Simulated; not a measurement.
PbCl2 (Pnma, No. 62) was calculated with PBE-D3(BJ) (plane waves, PAW).

Numerical settings: plane-wave cutoff 500 eV, 8×4×4 k mesh (along the axes of the cell as run), gaussian smearing 0.02 eV, scalar-relativistic PAW data made under PBE.

Computed at the level's own relaxed cell.

Task: What does this level give for the equilibrium volume per atom and band gap?

Result: 
equilibrium volume per atom: 26.20 Å³/atom
band gap: 3.89 eV (on the SCF k mesh)

Measured, for comparison: band gap 4.86 eV (temperature not stated, not corrected to a static lattice; as tabulated in Jishi et al. (2016), arXiv:1606.03425).

Spin–orbit coupling is not included; with these elements it can move the gap by several tenths of an eV or more.
